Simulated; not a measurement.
# The cluster LiF₂−: one molecule under many settings

Aim: run the cluster LiF₂− under a spread of inputs, and see what each costs and gives.

Method: the settings change from run to run; program: unnamed code, Gaussian basis.

## (1) The molecule

An earlier r2SCAN-D4 in a triple-zeta def2 set relaxation fixed the geometry.

3 atoms, charge -1, spin multiplicity 1.

Atoms are counted from 1 here; the program's logs count them from 0.

Bond lengths: Li1–F2 1.694 Å, Li1–F3 1.694 Å. Angles: F2–Li1–F3 180.0°.

## (2) r2SCAN0/cc-pVTZ-DK

Options: atoms shaken by 0.15 Å.

File in.yaml:

```yaml
crystal:
  periodic: [false, false, false]
  atoms:
    - {symbol: Li, position_ang: [0.097981, -0.201749, -0.158710]}
    - {symbol: F, position_ang: [-0.955906, 0.784829, -1.168636]}
    - {symbol: F, position_ang: [0.567026, -1.001293, 1.050916]}
basis:
  gaussian: {orbitals: cc-pVTZ-DK}
total_charge: -1
hamiltonian: {xc: {name: r2SCAN0}}
scf: {omitted_lower_state_checks: [starts]}
output: {forces: true}
```

On the command line:

```sh
$ dft run in.yaml --threads 4 --pin off --events-out ev --progress --plain --max-ram 3916MiB
```

Output:

```text
Functional definition: r2SCAN0
  name "r2SCAN0"
  cite "Bursch, Neugebauer, Ehlert & Grimme, J. Chem. Phys. 156, 134105 (2022) doi:10.1063/5.0086040"
  cite "Furness, Kaplan, Ning, Perdew & Sun, J. Phys. Chem. Lett. 11, 8208 (2020) doi:10.1021/acs.jpclett.0c02405"
  cite "Furness, Kaplan, Ning, Perdew & Sun, J. Phys. Chem. Lett. 11, 9248 (2020) doi:10.1021/acs.jpclett.0c03077"
  parent r2scan
  parameter a = 0.25
  parameter k0 = 0.174
  parameter k1 = 0.065
  parameter a1 = 4.9479
  exchange = (1 - a)*r2scan_x(k0 = k0, k1 = k1, a1 = a1) + a*exact_x
  correlation = r2scan_c
these checks for a lower state are left out or cut short: starts
420 factors; their error is unknown
mean field evaluation 1: about -5646.2515 eV, gradient 1.1e1 eV
mean field evaluation 2: about -5646.2554 eV, gradient 8.8e0 eV
mean field evaluation 4: about -5646.3476 eV, gradient 1.5e-1 eV
mean field evaluation 8: about -5646.3488 eV, gradient 2.9e-2 eV
mean field evaluation 16: about -5646.3463 eV, gradient 3.6e-5 eV
mean field -5646.34625663 eV, -207.4993977003 hartree, gradient 3.6e-5 eV, S^2 0.000000; 0 other end points of the search recorded, 0 dependent functions left out
the calculation of the forces begins
reference -5646.34627966 eV, -207.4993985466 hartree; 11, 11 occupied and 79, 79 virtual orbitals, 420 factors
Total energy: -5646.34627966 eV, -207.4993985466 hartree
Relativity: scalar
Atom 0 at     0.097981    -0.201749    -0.158710 Å, force    -1.370333     1.506568    -1.785037 eV/Å
Atom 1 at    -0.955906     0.784829    -1.168636 Å, force     0.515288    -0.348916     0.212342 eV/Å
Atom 2 at     0.567026    -1.001293     1.050916 Å, force     0.855045    -1.157653     1.572695 eV/Å
Dipole moment:     0.232615    -0.081120    -0.065239 e Å
Checks for a lower state left out: starts
```

It took 0.75 s on 4 threads of Arm Neoverse V2, shared host.

Largest force 2.708 eV/Å.

## (3) r2SCAN0/6-31G

Set apart from the defaults: charge 0, multiplicity 2, a point charge of -1.00 e beside it, D3(BJ) dispersion, the search for lower states set to light.

File in.yaml:

```yaml
crystal:
  periodic: [false, false, false]
  atoms:
    - {symbol: Li, position_ang: [-0.000024, 0.000006, 0.000005]}
    - {symbol: F, position_ang: [-0.854914, 0.971996, -1.093028]}
    - {symbol: F, position_ang: [0.854938, -0.971991, 1.093022]}
basis:
  gaussian: {orbitals: 6-31G, point_charges: [{charge: -1.00, position_ang: [4.794, -0.467, 0.613]}]}
magnetization: {spin_polarized: true, initial_magnetization: 1}
hamiltonian: {xc: {name: r2SCAN0}, dispersion: d3bj}
scf: {lower_state_search: light}
output: {forces: true}
```

Same command.

Output:

```text
Warning: the engine holds no damping parameters fitted to this dispersion correction and functional, so the run takes those fitted to r2scan0 beside the three-body term, which d3bj leaves out (hamiltonian.dispersion, under Limitations)
Functional definition: r2SCAN0
  name "r2SCAN0"
  cite "Bursch, Neugebauer, Ehlert & Grimme, J. Chem. Phys. 156, 134105 (2022) doi:10.1063/5.0086040"
  cite "Furness, Kaplan, Ning, Perdew & Sun, J. Phys. Chem. Lett. 11, 8208 (2020) doi:10.1021/acs.jpclett.0c02405"
  cite "Furness, Kaplan, Ning, Perdew & Sun, J. Phys. Chem. Lett. 11, 9248 (2020) doi:10.1021/acs.jpclett.0c03077"
  parent r2scan
  parameter a = 0.25
  parameter k0 = 0.174
  parameter k1 = 0.065
  parameter a1 = 4.9479
  exchange = (1 - a)*r2scan_x(k0 = k0, k1 = k1, a1 = a1) + a*exact_x
  correlation = r2scan_c
276 factors; integrals over basis functions are off by at most 1.9e-4 eV
mean field evaluation 1: about -5630.0147 eV, gradient 3.1e1 eV
mean field evaluation 2: about -5594.8171 eV, gradient 9.9e1 eV
mean field evaluation 4: about -5627.4524 eV, gradient 3.8e1 eV
mean field evaluation 8: about -5633.1467 eV, gradient 9.3e0 eV
mean field evaluation 16: about -5633.7932 eV, gradient 2.2e-5 eV
mean field evaluation 32: about -5633.7932 eV, gradient 1.2e-7 eV
mean field -5633.79318397 eV, -207.0380807887 hartree, gradient 1.2e-7 eV, S^2 0.762342; 6 other end points of the search recorded, 0 dependent functions left out
the calculation of the forces begins
reference -5633.79321754 eV, -207.0380820222 hartree; 11, 10 occupied and 16, 17 virtual orbitals, 276 factors
Total energy: -5633.79774286 eV, -207.0382483247 hartree
Atom 0 at    -0.000024     0.000006     0.000005 Å, force     0.001075     0.548402    -0.606999 eV/Å
Atom 1 at    -0.854914     0.971996    -1.093028 Å, force    -0.056551    -0.122302     0.134245 eV/Å
Atom 2 at     0.854938    -0.971991     1.093022 Å, force     0.130136    -0.454826     0.506045 eV/Å
Dipole moment:     0.242929    -0.237681     0.267966 e Å
```

Wall time 2 s (4 threads of Arm Neoverse V2, shared host).

Largest force 0.818 eV/Å, dipole 2.08 D, ⟨S²⟩ 0.762.

## (4) BHLYP/def2-mTZVPP

Options: atoms shaken by 0.15 Å, D3(BJ) with three-body dispersion.

File in.yaml:

```yaml
crystal:
  periodic: [false, false, false]
  atoms:
    - {symbol: Li, position_ang: [0.179108, 0.145930, 0.248784]}
    - {symbol: F, position_ang: [-0.464770, 0.803399, -1.068473]}
    - {symbol: F, position_ang: [0.909774, -0.660551, 1.165976]}
basis:
  gaussian: {orbitals: def2-mTZVPP}
total_charge: -1
hamiltonian: {xc: {name: BHLYP}, dispersion: d3bjatm}
output: {forces: true}
```

Same command.

Output:

```text
Functional definition: BHLYP
  name "BHLYP"
  cite "Becke, J. Chem. Phys. 98, 1372 (1993) doi:10.1063/1.464304"
  cite "Becke, Phys. Rev. A 38, 3098 (1988) doi:10.1103/PhysRevA.38.3098"
  cite "Lee, Yang & Parr, Phys. Rev. B 37, 785 (1988) doi:10.1103/PhysRevB.37.785"
  parameter a = 0.5
  exchange = (1 - a)*b88_x + a*exact_x
  correlation = lyp_c
521 factors; their error is unknown
mean field evaluation 1: about -5642.6062 eV, gradient 6.5e0 eV
mean field evaluation 2: about -5642.6740 eV, gradient 4.1e0 eV
mean field evaluation 4: about -5642.6957 eV, gradient 1.1e-1 eV
mean field evaluation 8: about -5642.7429 eV, gradient 1.2e-1 eV
mean field -5642.74287506 eV, -207.3669758700 hartree, gradient 6.7e-5 eV, S^2 0.000000; 0 other end points of the search recorded, 0 dependent functions left out
the calculation of the forces begins
reference -5642.74301772 eV, -207.3669811125 hartree; 11, 11 occupied and 48, 48 virtual orbitals, 521 factors
Total energy: -5642.76662962 eV, -207.3678488341 hartree
Atom 0 at     0.179108     0.145930     0.248784 Å, force    -1.937836     2.123731    -2.577700 eV/Å
Atom 1 at    -0.464770     0.803399    -1.068473 Å, force    -0.456348     0.494098    -0.664668 eV/Å
Atom 2 at     0.909774    -0.660551     1.165976 Å, force     2.394183    -2.617829     3.242368 eV/Å
Dipole moment:    -0.021877     0.045112     0.173053 e Å
```

It took 0.3 s on 4 threads of Arm Neoverse V2, shared host.

Largest force 4.806 eV/Å.

## (5) r2SCANh/def2-TZVP

Options: multiplicity 3, coordinates scaled by 1.25, D4 dispersion.

File in.yaml:

```yaml
crystal:
  periodic: [false, false, false]
  atoms:
    - {symbol: Li, position_ang: [-0.000030, 0.000007, 0.000007]}
    - {symbol: F, position_ang: [-1.068642, 1.214995, -1.366284]}
    - {symbol: F, position_ang: [1.068672, -1.214989, 1.366278]}
basis:
  gaussian: {orbitals: def2-TZVP}
total_charge: -1
magnetization: {spin_polarized: true, initial_magnetization: 2}
hamiltonian: {xc: {name: r2SCANh}, dispersion: d4}
output: {forces: true}
```

Launched as before.

Output:

```text
Functional definition: r2SCANh
  name "r2SCANh"
  cite "Bursch, Neugebauer, Ehlert & Grimme, J. Chem. Phys. 156, 134105 (2022) doi:10.1063/5.0086040"
  cite "Furness, Kaplan, Ning, Perdew & Sun, J. Phys. Chem. Lett. 11, 8208 (2020) doi:10.1021/acs.jpclett.0c02405"
  cite "Furness, Kaplan, Ning, Perdew & Sun, J. Phys. Chem. Lett. 11, 9248 (2020) doi:10.1021/acs.jpclett.0c03077"
  parent r2scan
  parameter a = 0.1
  parameter k0 = 0.174
  parameter k1 = 0.065
  parameter a1 = 4.9479
  exchange = (1 - a)*r2scan_x(k0 = k0, k1 = k1, a1 = a1) + a*exact_x
  correlation = r2scan_c
441 factors; their error is unknown
mean field evaluation 1: about -5633.4553 eV, gradient 3.1e1 eV
mean field evaluation 2: about -5631.8224 eV, gradient 4.3e1 eV
mean field evaluation 4: about -5632.5159 eV, gradient 2.7e1 eV
mean field evaluation 8: about -5636.3677 eV, gradient 1.9e-1 eV
mean field evaluation 16: about -5636.3783 eV, gradient 1.1e-2 eV
mean field evaluation 32: about -5636.3783 eV, gradient 2.7e-5 eV
mean field evaluation 64: about -5636.3783 eV, gradient 7.0e-2 eV
mean field evaluation 96: about -5636.3783 eV, gradient 2.5e-4 eV
mean field -5636.37833458 eV, -207.1330833214 hartree, gradient 2.0e-10 eV, S^2 2.007423; 10 other end points of the search recorded, 0 dependent functions left out
the calculation of the forces begins
reference -5636.37836000 eV, -207.1330842556 hartree; 12, 10 occupied and 64, 66 virtual orbitals, 441 factors
Total energy: -5636.38169351 eV, -207.1332067598 hartree
Atom 0 at    -0.000030     0.000007     0.000007 Å, force    -0.000036     0.000026    -0.000023 eV/Å
Atom 1 at    -1.068642     1.214995    -1.366284 Å, force     0.328829    -0.373849     0.420397 eV/Å
Atom 2 at     1.068672    -1.214989     1.366278 Å, force    -0.328793     0.373823    -0.420374 eV/Å
Dipole moment:     0.000067    -0.000000    -0.000025 e Å
```

Run time: 14 s. Hardware: 4 threads of Arm Neoverse V2, shared host.

Largest force 0.652 eV/Å, ⟨S²⟩ 2.007.

## (6) The runs in one table

```csv
level,charge,multiplicity,geometry,functions,energy (eV),time
r2SCAN0/cc-pVTZ-DK,-1,1,shaken,90,-5646.346,0.75 s
r2SCAN0/6-31G,0,2,"relaxed, point charge",27,-5633.798,2 s
BHLYP/def2-mTZVPP,-1,1,shaken,59,-5642.767,0.3 s
r2SCANh/def2-TZVP,-1,3,scaled,76,-5636.382,14 s
```

## (7) Outcome

| quantity | value |
| --- | --- |
| runs | 4 |
| quickest | BHLYP/def2-mTZVPP, 0.3 s |
| slowest | r2SCANh/def2-TZVP, 14 s |

What this shows: The runs differ in state or geometry as well as level, so their energies can't be set against each other. r2SCANh/def2-TZVP took 47 times as long as BHLYP/def2-mTZVPP. 
